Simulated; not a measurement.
# H₃O+ (singlet): the correlation ladder at distance O1–H4 = 1.182 Å, 6-31G, part 2 of 2

Gaussian basis; 6-31G, core rule «outside noble gas», up to 1 orbitals frozen.

### Step 10. CASSCF and NEVPT2, 2 electrons in 2 orbitals

in.yaml

```yaml
crystal:
  periodic: [false, false, false]
  atoms:
    - {symbol: O, position_ang: [0.005236, 0.008968, -0.044838]}
    - {symbol: H, position_ang: [0.946110, 0.023241, 0.222390]}
    - {symbol: H, position_ang: [-0.478466, 0.818493, 0.215085]}
    - {symbol: H, position_ang: [-0.550764, -0.984092, 0.274253]}
basis:
  gaussian: {orbitals: 6-31G}
total_charge: 1
correlation: {method: sc_nevpt2, electrons: outside_noble_gas, active_space: {window: {electrons: 2, orbitals: 2}}}
```

Started as:

```sh
$ dft run in.yaml --threads 1 --pin off --events-out ev --progress --plain --max-ram 2393MiB
```

Output:

```text
Functional definition: HF
  name "HF"
  cite "Fock, Z. Phys. 61, 126 (1930) doi:10.1007/BF01340294"
  parent pbe
  exchange = exact_x
  correlation = 0
171 factors; integrals over basis functions are off by at most 2.6e-4 eV
mean field evaluation 1: about -2069.1640 eV, gradient 5.6e1 eV
mean field evaluation 2: about -2069.1632 eV, gradient 5.6e1 eV
mean field evaluation 4: about -2074.6361 eV, gradient 1.4e0 eV
mean field evaluation 8: about -2074.6456 eV, gradient 3.2e-3 eV
mean field -2074.64559236 eV, -76.2418192741 hartree, gradient 8.7e-7 eV, S^2 0.000000; 0 other end points of the search recorded, 0 dependent functions left out
reference -2074.64559236 eV, -76.2418192741 hartree; 5, 5 occupied and 10, 10 virtual orbitals, 171 factors
state -2075.32858001 eV, -76.2669186072 hartree
state -2075.32858001 eV, -76.2669186072 hartree; corrected -2078.45996413 eV, -76.3819948511 hartree
Total energy: -2078.45996413 eV, -76.3819948511 hartree
```

Run time: 0.09 s. Hardware: 1 thread of Arm Neoverse V1, shared host.

From the report: 4 determinants; active occupations 1.97, 0.03.

### Step 11. CASSCF and MRCISD+Q, 8 electrons in 7 orbitals

Changes to in.yaml since step 10:

```diff
@@ -10,2 +10,2 @@
 total_charge: 1
-correlation: {method: sc_nevpt2, electrons: outside_noble_gas, active_space: {window: {electrons: 2, orbitals: 2}}}
+correlation: {method: fic_mrcisd_q, electrons: outside_noble_gas, active_space: {window: {electrons: 8, orbitals: 7}, shells: [{species: H, l: s, shell: 1}, {species: O, l: s, shell: 2}, {species: O, l: p, shell: 2}]}}
```

Launched as before.

Output (excerpt; [...] marks lines left out):

```text
Functional definition: HF
  name "HF"
  cite "Fock, Z. Phys. 61, 126 (1930) doi:10.1007/BF01340294"
  parent pbe
[...]
280 factors; integrals over basis functions are off by at most 2.2e-8 eV
[...]
mean field -2074.64559481 eV, -76.2418193638 hartree, gradient 8.7e-7 eV, S^2 0.000000; 0 other end points of the search recorded, 0 dependent functions left out
reference -2074.64559481 eV, -76.2418193638 hartree; 5, 5 occupied and 10, 10 virtual orbitals, 280 factors
state -2077.20969756 eV, -76.3360484020 hartree
contracted CI cycle   1: correlation 0.00000000 eV, 0.0000000000 hartree, residual 1.11e1 eV
contracted CI cycle   2: correlation -1.31303645 eV, -0.0482531996 hartree, residual 2.30e0 eV
contracted CI cycle   3: correlation -1.36844189 eV, -0.0502893120 hartree, residual 5.08e-1 eV
contracted CI cycle   4: correlation -1.37093520 eV, -0.0503809392 hartree, residual 1.11e-1 eV
contracted CI cycle   5: correlation -1.37107087 eV, -0.0503859249 hartree, residual 2.94e-2 eV
contracted CI cycle   6: correlation -1.37108024 eV, -0.0503862693 hartree, residual 7.87e-3 eV
contracted CI cycle   7: correlation -1.37108092 eV, -0.0503862943 hartree, residual 1.73e-3 eV
contracted CI cycle   8: correlation -1.37108095 eV, -0.0503862956 hartree, residual 3.30e-4 eV
state -2077.20969756 eV, -76.3360484020 hartree; corrected -2078.60319033 eV, -76.3872583168 hartree
Total energy: -2078.60319033 eV, -76.3872583168 hartree
Checks for a lower state left out: starts, orbital_swaps
```

Run time: 0.99 s. Hardware: 1 thread of Arm Neoverse V1, shared host.

From the report: 625 determinants; active occupations 2.00, 1.98, 1.98, 1.97, 0.03, 0.02, 0.02.

### Step 12. CASSCF and NEVPT2, 8 electrons in 7 orbitals

in.yaml

```yaml
crystal:
  periodic: [false, false, false]
  atoms:
    - {symbol: O, position_ang: [0.005236, 0.008968, -0.044838]}
    - {symbol: H, position_ang: [0.946110, 0.023241, 0.222390]}
    - {symbol: H, position_ang: [-0.478466, 0.818493, 0.215085]}
    - {symbol: H, position_ang: [-0.550764, -0.984092, 0.274253]}
basis:
  gaussian: {orbitals: 6-31G}
total_charge: 1
correlation: {method: sc_nevpt2, electrons: outside_noble_gas, active_space: {window: {electrons: 8, orbitals: 7}, shells: [{species: H, l: s, shell: 1}, {species: O, l: s, shell: 2}, {species: O, l: p, shell: 2}]}}
```

Same command.

Output:

```text
Functional definition: HF
  name "HF"
  cite "Fock, Z. Phys. 61, 126 (1930) doi:10.1007/BF01340294"
  parent pbe
  exchange = exact_x
  correlation = 0
280 factors; integrals over basis functions are off by at most 2.2e-8 eV
mean field evaluation 1: about -2069.1640 eV, gradient 5.6e1 eV
mean field evaluation 2: about -2069.1632 eV, gradient 5.6e1 eV
mean field evaluation 4: about -2074.6361 eV, gradient 1.4e0 eV
mean field evaluation 8: about -2074.6456 eV, gradient 3.2e-3 eV
mean field -2074.64559481 eV, -76.2418193638 hartree, gradient 8.7e-7 eV, S^2 0.000000; 0 other end points of the search recorded, 0 dependent functions left out
reference -2074.64559481 eV, -76.2418193638 hartree; 5, 5 occupied and 10, 10 virtual orbitals, 280 factors
state -2077.20969756 eV, -76.3360484020 hartree
state -2077.20969756 eV, -76.3360484020 hartree; corrected -2078.36751591 eV, -76.3785974416 hartree
Total energy: -2078.36751591 eV, -76.3785974416 hartree
Checks for a lower state left out: starts, orbital_swaps
```

Wall time 0.54 s (1 thread of Arm Neoverse V1, shared host).

From the report: 625 determinants; active occupations 2.00, 1.98, 1.98, 1.97, 0.03, 0.02, 0.02.

### Step 13. Full CI

Changes to in.yaml since step 12:

```diff
@@ -10,2 +10,2 @@
 total_charge: 1
-correlation: {method: sc_nevpt2, electrons: outside_noble_gas, active_space: {window: {electrons: 8, orbitals: 7}, shells: [{species: H, l: s, shell: 1}, {species: O, l: s, shell: 2}, {species: O, l: p, shell: 2}]}}
+correlation: {method: fci, electrons: outside_noble_gas}
```

Launched as before.

Output:

```text
Functional definition: HF
  name "HF"
  cite "Fock, Z. Phys. 61, 126 (1930) doi:10.1007/BF01340294"
  parent pbe
  exchange = exact_x
  correlation = 0
280 factors; integrals over basis functions are off by at most 2.2e-8 eV
mean field evaluation 1: about -2069.1640 eV, gradient 5.6e1 eV
mean field evaluation 2: about -2069.1632 eV, gradient 5.6e1 eV
mean field evaluation 4: about -2074.6361 eV, gradient 1.4e0 eV
mean field evaluation 8: about -2074.6456 eV, gradient 3.2e-3 eV
mean field -2074.64559481 eV, -76.2418193638 hartree, gradient 8.7e-7 eV, S^2 0.000000; 0 other end points of the search recorded, 0 dependent functions left out
1 core orbitals not correlated: weight in the atoms' cores, before any rotation towards them, 1.000 or more for the frozen orbitals, at most 0.000 for the correlated occupied ones
reference -2074.64559481 eV, -76.2418193638 hartree; 4, 4 occupied and 10, 10 virtual orbitals, 280 factors
state -2078.61110736 eV, -76.3875492623 hartree
Total energy: -2078.61110736 eV, -76.3875492623 hartree
```

It took 1.4 s on 1 thread of Arm Neoverse V1, shared host.

From the report: 501,761 determinants, symmetry A'.

### Step 14. How many determinants matter

Natural occupations of the FCI state about the gap (report; correlated orbitals 1 to 10): 1.987, 1.978, 1.971, 1.962, 0.034, 0.024, 0.022, 0.015, 0.003, 0.002. The count of effectively unpaired electrons, Σ n²(2 − n)², is 0.02; a single determinant of this spin has 0.

### Step 15. Misses and costs

The yardstick is full CI for this spin, exact in this basis with these frozen cores. Rows without a time come out of other runs: HF, MP2 and CCSD of CCSD(T), CCSDT of CCSDT(Q), CASSCF and MRCISD of the multireference runs. The times of RCCSD(T) include forces.

Differences are taken before rounding.

```
          method  energy from the lowest RHF (meV)  from FCI (meV)    time
             RHF                               0.0         +3965.5        
            RMP2                           -3701.5          +264.0        
            CISD                           -3750.2          +215.4  0.18 s
           RCCSD                           -3914.4           +51.2        
        RCCSD(T)                           -3949.2           +16.3  0.15 s
         BCCD(T)                           -3949.1           +16.4  0.15 s
          RCCSDT                           -3952.6           +12.9        
          CISDTQ                           -3959.5            +6.0  0.45 s
       RCCSDT(Q)                           -3966.1            -0.6  0.36 s
         RCCSDTQ                           -3965.1            +0.4   1.5 s
     CASSCF pair                            -683.0         +3282.5        
     NEVPT2 pair                           -3814.4          +151.1  0.09 s
     MRCISD pair                           -3814.5          +151.0        
   MRCISD+Q pair                           -3928.5           +37.0  0.21 s
  CASSCF valence                           -2564.1         +1401.4        
  NEVPT2 valence                           -3721.9          +243.6  0.54 s
  MRCISD valence                           -3935.2           +30.3        
MRCISD+Q valence                           -3957.6            +7.9  0.99 s
             FCI                           -3965.5               0   1.4 s
```

Among the levels timed on like hardware and quicker than the yardstick, those that no quicker one beats, quickest first: NEVPT2 pair (0.09 s, +151.1 meV); RCCSD(T) (0.15 s, +16.3 meV); RCCSDT(Q) (0.36 s, -0.6 meV). 

### Step 16. Summary of results

This closing draws on all 2 parts.

```
                         quantity                                                                                                   value
         FCI below the RHF energy                                                                                              -3.9655 eV
                    RMP2 from FCI                                                                                              +264.0 meV
                   RCCSD from FCI                                                                                               +51.2 meV
                RCCSD(T) from FCI                                                                                               +16.3 meV
               RCCSDT(Q) from FCI                                                                                                -0.6 meV
             NEVPT2 pair from FCI                                                                                              +151.1 meV
           MRCISD+Q pair from FCI                                                                                               +37.0 meV
          NEVPT2 valence from FCI                                                                                              +243.6 meV
levels within 1 kcal/mol (43 meV)  RCCSD(T), BCCD(T), RCCSDT, CISDTQ, RCCSDT(Q), RCCSDTQ, MRCISD+Q pair, MRCISD valence, MRCISD+Q valence
                    T1 diagnostic                                                                                                   0.010
   effectively unpaired electrons                                                                                                    0.02
```

RCCSD(T) lands +16.3 meV from the yardstick (0.4 % of the correlation energy). One determinant dominates. Of the multireference levels listed MRCISD+Q valence comes nearest in total energy (+7.9 meV), which doesn't show that its space is the better one. These misses are within one basis, not against nature.
